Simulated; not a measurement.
In PBE (plane waves, PAW), HfO$_{2}$ in the monoclinic phase (P2_1/c; Hf on 4e, O on 4e, O on 4e) relaxes to a = 5.161 Å, b = 5.212 Å, c = 5.353 Å, β = 99.7°. Its formation energy from the elements is -3.44 eV/atom, with no fitted shifts.

The Kohn–Sham gap is 4.04 eV (indirect).

Measured, for comparison: gap (eV) 5.70 [temperature not stated; as given in Kamal Choudhary, Qin Zhang, Andrew C.E. Reid et al., Scientific Data (2018), arXiv:1804.01032] against 4.04 (no spin–orbit coupling). The calculation is for a static lattice.

The PBE relaxation kept the symmetry of its start. The run is not spin-polarised. The references are the lowest solids computed at this level, not always the standard phases (solids in place of the gases). Scalar-relativistic: spin–orbit coupling is off unless named, which matters more the heavier the elements.

Potentials: the later of the program's two PAW sets.
